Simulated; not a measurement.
# AlSiH (triplet): from Hartree-Fock to the top rungs at distance Al2–H3 = 1.794 Å, 6-31G

Aim: climb from Hartree-Fock through coupled cluster and multireference methods for AlSiH (triplet) at one geometry and basis, and see what each rung misses.

The runs use an electronic-structure code, Gaussian basis; 6-31G, core rule «outside noble gas», up to 10 orbitals frozen.

Plan: UHF; CCSD(T) on ROHF; CCSD(T) on UHF; BCCD(T) on ROHF; CISD; CCSDT(Q) on ROHF; CCSDT(Q) on UHF; CISDTQ; CCSDTQ on ROHF; CCSDTQ on UHF; CASSCF and MRCISD+Q, 4 electrons in 4 orbitals; CASSCF and NEVPT2, 4 electrons in 4 orbitals; CASSCF and MRCISD+Q, 8 electrons in 9 orbitals; CASSCF and NEVPT2, 8 electrons in 9 orbitals; Full CI.

22 further runs of the same task are left out: 3 for a mislabelled method, 1 for a known fault of the program, 13 that didn't finish, 5 set aside as unsound or not needed.

### Step 1. The geometry

The geometry derives from a PBE0/def2-TZVP stationary point (not a proven minimum). One bond is set to the value named and the two fragments are kept rigid.

3 atoms, charge 0, spin multiplicity 3.

Atoms are counted from 1 here; the program's logs count them from 0.

Bond lengths: Si1–Al2 2.333 Å, Al2–H3 1.794 Å. Angles: Si1–Al2–H3 180.0°.

In the tables R marks a restricted open-shell determinant and U an unrestricted one; 'pair' is the active space of 4 electrons in 4 orbitals; 'valence' is the active space of 8 electrons in 9 orbitals; energies count from the table's Hartree-Fock row.

### Step 2. UHF

Input file in.yaml:

```yaml
crystal:
  periodic: [false, false, false]
  atoms:
    - {symbol: Si, position_ang: [0.000000, 0.000000, 2.153645]}
    - {symbol: Al, position_ang: [0.000000, 0.000000, -0.179822]}
    - {symbol: H, position_ang: [0.000000, 0.000000, -1.973822]}
basis:
  gaussian: {orbitals: 6-31G}
magnetization: {spin_polarized: true, initial_magnetization: 2}
hamiltonian: {xc: hf}
output: {orbitals: {seedname: orbitals}}
```

The run is started by

```console
dft run in.yaml --threads 1 --pin off --events-out ev --progress --plain --max-ram 2393MiB
```

Standard output:

```text
Functional definition: HF
  name "HF"
  cite "Fock, Z. Phys. 61, 126 (1930) doi:10.1007/BF01340294"
  parent pbe
  exchange = exact_x
  correlation = 0
310 factors; integrals over basis functions are off by at most 1.3e-4 eV
mean field evaluation 1: about -14456.4390 eV, gradient 5.2e0 eV
mean field evaluation 2: about -14456.4418 eV, gradient 5.2e0 eV
mean field evaluation 4: about -14456.8451 eV, gradient 5.9e-1 eV
mean field evaluation 8: about -14456.8544 eV, gradient 8.4e-3 eV
mean field evaluation 16: about -14456.8288 eV, gradient 5.1e-1 eV
mean field evaluation 32: about -14454.8316 eV, gradient 6.1e0 eV
mean field -14456.85438571 eV, -531.2795994669 hartree, gradient 2.9e-5 eV, S^2 2.008342; 0 other end points of the search recorded, 0 dependent functions left out
reference -14456.85438571 eV, -531.2795994669 hartree; 15, 13 occupied and 13, 15 virtual orbitals, 310 factors
Total energy: -14456.85438571 eV, -531.2795994669 hartree
```

Run time: 0.27 s. Hardware: 1 thread of Arm Neoverse V1, shared host.

From the report: ⟨S²⟩ of the determinant 2.008 (pure triplet: 2.00).

### Step 3. CCSD(T) on ROHF

Changes to in.yaml since step 2:

```diff
@@ -8,4 +8,3 @@
   gaussian: {orbitals: 6-31G}
-magnetization: {spin_polarized: true, initial_magnetization: 2}
-hamiltonian: {xc: hf}
-output: {orbitals: {seedname: orbitals}}
+magnetization: {spin_polarized: false, initial_magnetization: 2}
+correlation: {method: ccsd_t, electrons: outside_noble_gas}
```

Same command.

Standard output:

```text
Functional definition: HF
  name "HF"
  cite "Fock, Z. Phys. 61, 126 (1930) doi:10.1007/BF01340294"
  parent pbe
  exchange = exact_x
  correlation = 0
310 factors; integrals over basis functions are off by at most 1.3e-4 eV
mean field evaluation 1: about -14456.4484 eV, gradient 6.5e0 eV
mean field evaluation 2: about -14456.4507 eV, gradient 6.5e0 eV
mean field evaluation 4: about -14456.8076 eV, gradient 4.5e-1 eV
mean field evaluation 8: about -14456.8094 eV, gradient 3.8e-4 eV
mean field evaluation 16: about -14456.8094 eV, gradient 2.1e-6 eV
mean field evaluation 32: about -14454.4283 eV, gradient 1.2e-1 eV
mean field evaluation 64: about -14453.7237 eV, gradient 4.8e-4 eV
mean field -14456.80940964 eV, -531.2779466271 hartree, gradient 2.1e-6 eV, S^2 2.000000; 2 other end points of the search recorded, 0 dependent functions left out
determinant -14456.80940964 eV, -531.2779466271 hartree, with singles and doubles -14459.19746637 eV, -531.3657060932 hartree
determinant -14455.01774230 eV, -531.2121040664 hartree, with singles and doubles -14457.82816773 eV, -531.3153852963 hartree
determinant -14454.42567422 eV, -531.1903459659 hartree, with singles and doubles -14456.55543964 eV, -531.2686134015 hartree
10 core orbitals not correlated: weight in the atoms' cores, before any rotation towards them, 1.000 or more for the frozen orbitals, at most 0.000 for the correlated occupied ones
reference -14456.80940964 eV, -531.2779466271 hartree; 5, 3 occupied and 13, 15 virtual orbitals, 310 factors
second order -1.71505024 eV of doubles, -0.02730154 eV of singles
cycle   1  -2.38799462 eV  change    6.2e-5 eV  update   8.4e-4
cycle   2  -2.38773249 eV  change    2.6e-4 eV  update   5.2e-4
cycle   3  -2.38767724 eV  change    5.5e-5 eV  update   2.5e-4
cycle   4  -2.38766597 eV  change    1.1e-5 eV  update   9.0e-5
cycle   5  -2.38773006 eV  change   -6.4e-5 eV  update   2.8e-5
cycle   6  -2.38775969 eV  change   -3.0e-5 eV  update   9.7e-6
cycle   7  -2.38776379 eV  change   -4.1e-6 eV  update   3.0e-6
perturbative correction -0.08037060 eV, -0.0029535652 hartree
Total energy: -14459.27754404 eV, -531.3686488932 hartree
```

Run time: 0.6 s. Hardware: 1 thread of Arm Neoverse V1, shared host.

From the report: correlation -2.4681 eV; T1 0.036; largest double amplitude 0.08.

### Step 4. CCSD(T) on UHF

Changes to in.yaml since step 3:

```diff
@@ -8,3 +8,3 @@
   gaussian: {orbitals: 6-31G}
-magnetization: {spin_polarized: false, initial_magnetization: 2}
+magnetization: {spin_polarized: true, initial_magnetization: 2}
 correlation: {method: ccsd_t, electrons: outside_noble_gas}
```

Same command.

Standard output:

```text
Functional definition: HF
  name "HF"
  cite "Fock, Z. Phys. 61, 126 (1930) doi:10.1007/BF01340294"
  parent pbe
  exchange = exact_x
  correlation = 0
310 factors; integrals over basis functions are off by at most 1.3e-4 eV
mean field evaluation 1: about -14456.4390 eV, gradient 5.2e0 eV
mean field evaluation 2: about -14456.4418 eV, gradient 5.2e0 eV
mean field evaluation 4: about -14456.8451 eV, gradient 5.9e-1 eV
mean field evaluation 8: about -14456.8544 eV, gradient 8.4e-3 eV
mean field evaluation 16: about -14456.8481 eV, gradient 2.3e-1 eV
mean field evaluation 32: about -14455.5852 eV, gradient 1.3e-1 eV
mean field evaluation 64: about -14453.6456 eV, gradient 5.8e-2 eV
mean field evaluation 96: about -14453.8580 eV, gradient 6.5e-2 eV
mean field -14456.85438571 eV, -531.2795994669 hartree, gradient 1.8e-6 eV, S^2 2.008343; 6 other end points of the search recorded, 0 dependent functions left out
determinant -14456.85438571 eV, -531.2795994669 hartree, with singles and doubles -14459.19840536 eV, -531.3657406001 hartree
determinant -14455.58790210 eV, -531.2330570528 hartree, with singles and doubles -14457.80778906 eV, -531.3146363939 hartree
determinant -14454.51729290 eV, -531.1937128903 hartree, with singles and doubles -14456.55388278 eV, -531.2685561879 hartree
determinant -14453.85785661 eV, -531.1694790538 hartree, with singles and doubles -14456.12556544 eV, -531.2528158162 hartree
determinant -14453.64607016 eV, -531.1616960452 hartree, with singles and doubles -14455.70572389 eV, -531.2373869238 hartree
10 core orbitals not correlated: weight in the atoms' cores, before any rotation towards them, 1.000 or more for the frozen orbitals, at most 0.000 for the correlated occupied ones
reference -14456.85438571 eV, -531.2795994669 hartree; 5, 3 occupied and 13, 15 virtual orbitals, 310 factors
second order -1.70124200 eV of doubles, -0.00000000 eV of singles
cycle   1  -2.34392106 eV  change    9.9e-5 eV  update   8.9e-4
cycle   2  -2.34361391 eV  change    3.1e-4 eV  update   5.6e-4
cycle   3  -2.34355307 eV  change    6.1e-5 eV  update   2.8e-4
cycle   4  -2.34356120 eV  change   -8.1e-6 eV  update   9.7e-5
cycle   5  -2.34362932 eV  change   -6.8e-5 eV  update   2.9e-5
cycle   6  -2.34366064 eV  change   -3.1e-5 eV  update   1.1e-5
cycle   7  -2.34366498 eV  change   -4.3e-6 eV  update   4.2e-6
perturbative correction -0.07977231 eV, -0.0029315785 hartree
Total energy: -14459.27782300 eV, -531.3686591448 hartree
```

Wall time 0.78 s (1 thread of Arm Neoverse V1, shared host).

From the report: ⟨S²⟩ of the determinant 2.008 (pure triplet: 2.00); correlation -2.4234 eV; T1 0.034; largest double amplitude 0.08.

### Step 5. BCCD(T) on ROHF

Changes to in.yaml since step 4:

```diff
@@ -8,3 +8,3 @@
   gaussian: {orbitals: 6-31G}
-magnetization: {spin_polarized: true, initial_magnetization: 2}
-correlation: {method: ccsd_t, electrons: outside_noble_gas}
+magnetization: {spin_polarized: false, initial_magnetization: 2}
+correlation: {method: bccd_t, electrons: outside_noble_gas}
```

The command is unchanged.

Standard output:

```text
Functional definition: HF
  name "HF"
  cite "Fock, Z. Phys. 61, 126 (1930) doi:10.1007/BF01340294"
  parent pbe
  exchange = exact_x
  correlation = 0
310 factors; integrals over basis functions are off by at most 1.3e-4 eV
mean field evaluation 1: about -14456.4484 eV, gradient 6.5e0 eV
mean field evaluation 2: about -14456.4507 eV, gradient 6.5e0 eV
mean field evaluation 4: about -14456.8076 eV, gradient 4.5e-1 eV
mean field evaluation 8: about -14456.8094 eV, gradient 3.8e-4 eV
mean field evaluation 16: about -14456.8094 eV, gradient 2.1e-6 eV
mean field evaluation 32: about -14454.4283 eV, gradient 1.2e-1 eV
mean field evaluation 64: about -14453.7237 eV, gradient 4.8e-4 eV
mean field -14456.80940964 eV, -531.2779466271 hartree, gradient 2.1e-6 eV, S^2 2.000000; 2 other end points of the search recorded, 0 dependent functions left out
determinant -14456.80940964 eV, -531.2779466271 hartree, with singles and doubles -14459.19746637 eV, -531.3657060932 hartree
determinant -14455.01774230 eV, -531.2121040664 hartree, with singles and doubles -14457.82816773 eV, -531.3153852963 hartree
determinant -14454.42567422 eV, -531.1903459659 hartree, with singles and doubles -14456.55543964 eV, -531.2686134015 hartree
10 core orbitals not correlated: weight in the atoms' cores, before any rotation towards them, 1.000 or more for the frozen orbitals, at most 0.000 for the correlated occupied ones
reference -14456.80940964 eV, -531.2779466271 hartree; 5, 3 occupied and 13, 15 virtual orbitals, 310 factors
second order -1.71505024 eV of doubles, -0.02730154 eV of singles
cycle   1  -2.38120090 eV  change    6.9e-3 eV  update   2.0e-2
cycle   2  -2.37546478 eV  change    5.7e-3 eV  update   4.1e-3
cycle   3  -2.37460165 eV  change    8.6e-4 eV  update   2.3e-3
cycle   4  -2.37384899 eV  change    7.5e-4 eV  update   1.0e-3
cycle   5  -2.37402613 eV  change   -1.8e-4 eV  update   5.3e-4
cycle   6  -2.37397615 eV  change    5.0e-5 eV  update   2.1e-4
cycle   7  -2.37397371 eV  change    2.4e-6 eV  update   6.5e-5
cycle   8  -2.37397562 eV  change   -1.9e-6 eV  update   2.3e-5
cycle   9  -2.37397860 eV  change   -3.0e-6 eV  update   9.9e-6
perturbative correction -0.08955791 eV, -0.0032911925 hartree
Total energy: -14459.27294616 eV, -531.3684799241 hartree
```

Run time: 0.69 s. Hardware: 1 thread of Arm Neoverse V1, shared host.

From the report: correlation -2.4635 eV; largest double amplitude 0.08.

### Step 6. CISD

Changes to in.yaml since step 5:

```diff
@@ -9,2 +9,2 @@
 magnetization: {spin_polarized: false, initial_magnetization: 2}
-correlation: {method: bccd_t, electrons: outside_noble_gas}
+correlation: {active_space: {ras: {orbitals: [3, 2, 13], electrons: 8, max_holes: 2, max_particles: 2}, fixed_orbitals: true}}
```

Same command.

Standard output:

```text
Functional definition: HF
  name "HF"
  cite "Fock, Z. Phys. 61, 126 (1930) doi:10.1007/BF01340294"
  parent pbe
  exchange = exact_x
  correlation = 0
310 factors; integrals over basis functions are off by at most 1.3e-4 eV
mean field evaluation 1: about -14456.4484 eV, gradient 6.5e0 eV
mean field evaluation 2: about -14456.4507 eV, gradient 6.5e0 eV
mean field evaluation 4: about -14456.8076 eV, gradient 4.5e-1 eV
mean field evaluation 8: about -14456.8094 eV, gradient 3.8e-4 eV
mean field -14456.80940964 eV, -531.2779466271 hartree, gradient 2.1e-6 eV, S^2 2.000000; 0 other end points of the search recorded, 0 dependent functions left out
reference -14456.80940964 eV, -531.2779466271 hartree; 15, 13 occupied and 13, 15 virtual orbitals, 310 factors
state -14459.08029605 eV, -531.3614001631 hartree
Total energy: -14459.08029605 eV, -531.3614001631 hartree
```

Wall time 0.69 s (1 thread of Arm Neoverse V1, shared host).

From the report: 3,908 determinants.

### Step 7. CCSDT(Q) on ROHF

Changes to in.yaml since step 6:

```diff
@@ -9,2 +9,2 @@
 magnetization: {spin_polarized: false, initial_magnetization: 2}
-correlation: {active_space: {ras: {orbitals: [3, 2, 13], electrons: 8, max_holes: 2, max_particles: 2}, fixed_orbitals: true}}
+correlation: {method: ccsdt_q, electrons: outside_noble_gas}
```

The command is unchanged.

Standard output:

```text
Functional definition: HF
  name "HF"
  cite "Fock, Z. Phys. 61, 126 (1930) doi:10.1007/BF01340294"
  parent pbe
  exchange = exact_x
  correlation = 0
543 factors; integrals over basis functions are off by at most 6.8e-8 eV
mean field evaluation 1: about -14456.4480 eV, gradient 6.5e0 eV
mean field evaluation 2: about -14456.4506 eV, gradient 6.5e0 eV
mean field evaluation 4: about -14456.8077 eV, gradient 4.5e-1 eV
mean field evaluation 8: about -14456.8095 eV, gradient 4.4e-4 eV
mean field evaluation 16: about -14456.8095 eV, gradient 2.2e-6 eV
mean field evaluation 32: about -14454.4283 eV, gradient 1.2e-1 eV
mean field evaluation 64: about -14453.7237 eV, gradient 4.8e-4 eV
mean field -14456.80946632 eV, -531.2779487098 hartree, gradient 2.2e-6 eV, S^2 2.000000; 2 other end points of the search recorded, 0 dependent functions left out
determinant -14456.80946632 eV, -531.2779487098 hartree, with singles and doubles -14459.19752024 eV, -531.3657080727 hartree
determinant -14455.01780704 eV, -531.2121064459 hartree, with singles and doubles -14457.82822001 eV, -531.3153872176 hartree
determinant -14454.42573078 eV, -531.1903480445 hartree, with singles and doubles -14456.55440274 eV, -531.2685752963 hartree
10 core orbitals not correlated: weight in the atoms' cores, before any rotation towards them, 1.000 or more for the frozen orbitals, at most 0.000 for the correlated occupied ones
reference -14456.80946632 eV, -531.2779487098 hartree; 5, 3 occupied and 13, 15 virtual orbitals, 543 factors
second order -1.71507259 eV of doubles, -0.02730084 eV of singles
cycle   1  -2.13070260 eV  change   -3.9e-1 eV  update   8.9e-2
cycle   2  -2.39110235 eV  change   -2.6e-1 eV  update   4.5e-2
cycle   3  -2.49078130 eV  change   -1.0e-1 eV  update   2.5e-2
cycle   4  -2.50129588 eV  change   -1.1e-2 eV  update   9.5e-3
cycle   5  -2.50155648 eV  change   -2.6e-4 eV  update   3.8e-3
cycle   6  -2.50156568 eV  change   -9.2e-6 eV  update   1.7e-3
cycle   7  -2.50096668 eV  change    6.0e-4 eV  update   7.3e-4
cycle   8  -2.50124183 eV  change   -2.8e-4 eV  update   4.2e-4
cycle   9  -2.50155142 eV  change   -3.1e-4 eV  update   2.5e-4
cycle  10  -2.50142093 eV  change    1.3e-4 eV  update   1.4e-4
cycle  11  -2.50144321 eV  change   -2.2e-5 eV  update   7.2e-5
cycle  12  -2.50144043 eV  change    2.8e-6 eV  update   3.6e-5
cycle  13  -2.50146865 eV  change   -2.8e-5 eV  update   1.8e-5
cycle  14  -2.50147035 eV  change   -1.7e-6 eV  update   8.2e-6
cycle  15  -2.50146393 eV  change    6.4e-6 eV  update   4.2e-6
cycle  16  -2.50146197 eV  change    2.0e-6 eV  update   1.7e-6
cycle  17  -2.50146223 eV  change   -2.6e-7 eV  update   8.2e-7
perturbative correction -0.00582422 eV, -0.0002140360 hartree
Total energy: -14459.31675276 eV, -531.3700897871 hartree
```

It took 3.1 s on 1 thread of Arm Neoverse V1, shared host.

From the report: correlation -2.5073 eV; T1 0.034; largest double amplitude 0.09.

### Step 8. CCSDT(Q) on UHF

Changes to in.yaml since step 7:

```diff
@@ -8,3 +8,3 @@
   gaussian: {orbitals: 6-31G}
-magnetization: {spin_polarized: false, initial_magnetization: 2}
+magnetization: {spin_polarized: true, initial_magnetization: 2}
 correlation: {method: ccsdt_q, electrons: outside_noble_gas}
```

Launched as before.

Standard output:

```text
Functional definition: HF
  name "HF"
  cite "Fock, Z. Phys. 61, 126 (1930) doi:10.1007/BF01340294"
  parent pbe
  exchange = exact_x
  correlation = 0
543 factors; integrals over basis functions are off by at most 6.8e-8 eV
mean field evaluation 1: about -14456.4387 eV, gradient 5.2e0 eV
mean field evaluation 2: about -14456.4417 eV, gradient 5.2e0 eV
mean field evaluation 4: about -14456.8452 eV, gradient 5.9e-1 eV
mean field evaluation 8: about -14456.8544 eV, gradient 8.4e-3 eV
mean field evaluation 16: about -14456.8477 eV, gradient 2.3e-1 eV
mean field evaluation 32: about -14455.5851 eV, gradient 1.3e-1 eV
mean field evaluation 64: about -14453.6459 eV, gradient 4.0e-2 eV
mean field evaluation 96: about -14453.8560 eV, gradient 2.1e-1 eV
mean field -14456.85444169 eV, -531.2796015241 hartree, gradient 2.0e-6 eV, S^2 2.008343; 6 other end points of the search recorded, 0 dependent functions left out
determinant -14456.85444169 eV, -531.2796015241 hartree, with singles and doubles -14459.19845905 eV, -531.3657425733 hartree
determinant -14455.58795902 eV, -531.2330591445 hartree, with singles and doubles -14457.80784155 eV, -531.3146383227 hartree
determinant -14454.51735003 eV, -531.1937149899 hartree, with singles and doubles -14456.55372789 eV, -531.2685504960 hartree
determinant -14453.85789102 eV, -531.1694803181 hartree, with singles and doubles -14456.12559746 eV, -531.2528169929 hartree
determinant -14453.64614695 eV, -531.1616988672 hartree, with singles and doubles -14455.70579244 eV, -531.2373894429 hartree
10 core orbitals not correlated: weight in the atoms' cores, before any rotation towards them, 1.000 or more for the frozen orbitals, at most 0.000 for the correlated occupied ones
reference -14456.85444169 eV, -531.2796015241 hartree; 5, 3 occupied and 13, 15 virtual orbitals, 543 factors
second order -1.70126467 eV of doubles, -0.00000000 eV of singles
cycle   1  -2.08476990 eV  change   -3.8e-1 eV  update   9.0e-2
cycle   2  -2.34537048 eV  change   -2.6e-1 eV  update   4.5e-2
cycle   3  -2.44684147 eV  change   -1.0e-1 eV  update   2.5e-2
cycle   4  -2.45579937 eV  change   -9.0e-3 eV  update   9.2e-3
cycle   5  -2.45640282 eV  change   -6.0e-4 eV  update   3.6e-3
cycle   6  -2.45670938 eV  change   -3.1e-4 eV  update   1.7e-3
cycle   7  -2.45605230 eV  change    6.6e-4 eV  update   7.8e-4
cycle   8  -2.45631114 eV  change   -2.6e-4 eV  update   4.6e-4
cycle   9  -2.45666125 eV  change   -3.5e-4 eV  update   2.8e-4
cycle  10  -2.45650502 eV  change    1.6e-4 eV  update   1.5e-4
cycle  11  -2.45652766 eV  change   -2.3e-5 eV  update   7.6e-5
cycle  12  -2.45652964 eV  change   -2.0e-6 eV  update   3.7e-5
cycle  13  -2.45656229 eV  change   -3.3e-5 eV  update   1.8e-5
cycle  14  -2.45656536 eV  change   -3.1e-6 eV  update   8.4e-6
cycle  15  -2.45655871 eV  change    6.7e-6 eV  update   4.3e-6
cycle  16  -2.45655708 eV  change    1.6e-6 eV  update   1.7e-6
cycle  17  -2.45655746 eV  change   -3.8e-7 eV  update   7.9e-7
perturbative correction -0.00667126 eV, -0.0002451641 hartree
Total energy: -14459.31767040 eV, -531.3701235096 hartree
```

Run time: 3.1 s. Hardware: 1 thread of Arm Neoverse V1, shared host.

From the report: ⟨S²⟩ of the determinant 2.008 (pure triplet: 2.00); correlation -2.4632 eV; T1 0.032; largest double amplitude 0.09.

### Step 9. CISDTQ

Changes to in.yaml since step 8:

```diff
@@ -8,3 +8,3 @@
   gaussian: {orbitals: 6-31G}
-magnetization: {spin_polarized: true, initial_magnetization: 2}
-correlation: {method: ccsdt_q, electrons: outside_noble_gas}
+magnetization: {spin_polarized: false, initial_magnetization: 2}
+correlation: {active_space: {ras: {orbitals: [3, 2, 13], electrons: 8, max_holes: 4, max_particles: 4}, fixed_orbitals: true}}
```

Same command.

Standard output:

```text
Functional definition: HF
  name "HF"
  cite "Fock, Z. Phys. 61, 126 (1930) doi:10.1007/BF01340294"
  parent pbe
  exchange = exact_x
  correlation = 0
310 factors; integrals over basis functions are off by at most 1.3e-4 eV
mean field evaluation 1: about -14456.4484 eV, gradient 6.5e0 eV
mean field evaluation 2: about -14456.4507 eV, gradient 6.5e0 eV
mean field evaluation 4: about -14456.8076 eV, gradient 4.5e-1 eV
mean field evaluation 8: about -14456.8094 eV, gradient 3.8e-4 eV
mean field -14456.80940964 eV, -531.2779466271 hartree, gradient 2.1e-6 eV, S^2 2.000000; 0 other end points of the search recorded, 0 dependent functions left out
reference -14456.80940964 eV, -531.2779466271 hartree; 15, 13 occupied and 13, 15 virtual orbitals, 310 factors
state -14459.31107471 eV, -531.3698811225 hartree
Total energy: -14459.31107471 eV, -531.3698811225 hartree
```

Wall time 4.6 s (1 thread of Arm Neoverse V1, shared host).

From the report: 276,300 determinants.

(Part 1 of 2 ends here.)
